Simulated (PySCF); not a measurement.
# Accurate constants of Cl2, step by step

What constants does extrapolated CCSD(T) give for Cl2, and what does each step add?

The runs use PySCF 2.14.0; CCSD(T) on RHF, no relativity in the base curves; scalar relativity is added as a correction.

2 further runs of the same task are left out: 2 set aside as unsound or not needed.

**Experimental background.**

From Huber and Herzberg, Constants of Diatomic Molecules, 1979, for the gas: bond length Re 1.9879 Å; harmonic wavenumber ωe 559.72 cm⁻¹.

The runs below are set against these values where they give the same quantity.

## 1. The job

| Item | Value |
| --- | --- |
| molecule | Cl2 |
| state | singlet, unpaired electrons none |
| smaller basis | Cl cc-pV(T+d)Z |
| larger basis | Cl cc-pV(Q+d)Z |
| frozen core orbitals | 10 |
| extrapolation | correlation as n⁻³ (n = 3, 4), Hartree–Fock as (n+1)·exp(−9√n) |
| corrections | core–valence correlation, scalar relativity |
| distances (Å) | 1.7533, 1.8330, 1.9127, 1.9924, 2.0721, 2.1717, 2.2713 |
| masses (u) | 34.9689, 34.9689 |
| dissociation limit | Cl + Cl |

Launch:

```
$ OMP_NUM_THREADS=4 python comp.py task.json out
```

## 2. The runs

The logs of the single runs were not kept.

Parts of the energy along the bond, in eV from Cl + Cl:

```
 R (Å)  HF/CBS  CCSD corr.      (T)  core–valence  relativity   total
1.7533   0.001      -1.522  -0.1796       -0.0394      0.0085  -1.731
1.8330  -0.538      -1.510  -0.1860       -0.0289      0.0087  -2.254
1.9127  -0.786      -1.512  -0.1951       -0.0208      0.0081  -2.506
1.9924  -0.831      -1.526  -0.2066       -0.0143      0.0072  -2.570
2.0721  -0.731      -1.552  -0.2209       -0.0093      0.0062  -2.507
2.1717  -0.473      -1.598  -0.2428       -0.0044      0.0050  -2.313
2.2713  -0.121      -1.660  -0.2697       -0.0007      0.0039  -2.047
```

The whole job (state search and all levels along the bond) took 11 min on 4 threads of Arm Neoverse V1 (shared host), peak memory 5 GiB.

## 3. Results

```
               level  Re (Å)  ωe (cm⁻¹)  ωexe (cm⁻¹)  αe (cm⁻¹)  De (eV)
CCSD(T)/cc-pVTZ(-PP)  2.0079      549.1         2.64    0.00145    2.310
CCSD(T)/cc-pVQZ(-PP)  1.9966      557.4         2.64    0.00146    2.461
              HF/CBS  1.9729      616.5         1.95    0.00118    0.835
             MP2/CBS  1.9747      588.1         2.31    0.00135    2.778
            CCSD/CBS  1.9827      579.3         2.38    0.00137    2.358
         CCSD(T)/CBS  1.9903      563.0         2.63    0.00146    2.563
      CCSD(T)/CBS+CV  1.9867      564.9         2.62    0.00146    2.578
   CCSD(T)/CBS+CV+SR  1.9873      563.8         2.62    0.00146    2.571
```

Differences from the measured constants:

```
               level  Re (mÅ)  ωe (%)
CCSD(T)/cc-pVTZ(-PP)      +20    -1.9
CCSD(T)/cc-pVQZ(-PP)       +9    -0.4
              HF/CBS      -15   +10.1
             MP2/CBS      -13    +5.1
            CCSD/CBS       -5    +3.5
         CCSD(T)/CBS       +2    +0.6
      CCSD(T)/CBS+CV       -1    +0.9
   CCSD(T)/CBS+CV+SR       -1    +0.7
```

**Reading.** The last step gives Re = 1.9873 Å, ωe = 563.8 cm⁻¹ and De = 2.571 eV; the smaller basis alone is off from it by +20.6 mÅ and -0.26 eV. Near the minimum the mean field binds by 0.83 eV and correlation adds 1.73 eV of binding. Measured (Huber and Herzberg, Constants of Diatomic Molecules, 1979): Re = 1.9879 Å, ωe = 559.72 cm⁻¹, so the last step misses by -0.6 mÅ and +4.1 cm⁻¹. T1 is 0.008. Spin–orbit coupling and excitations beyond (T) are left out.
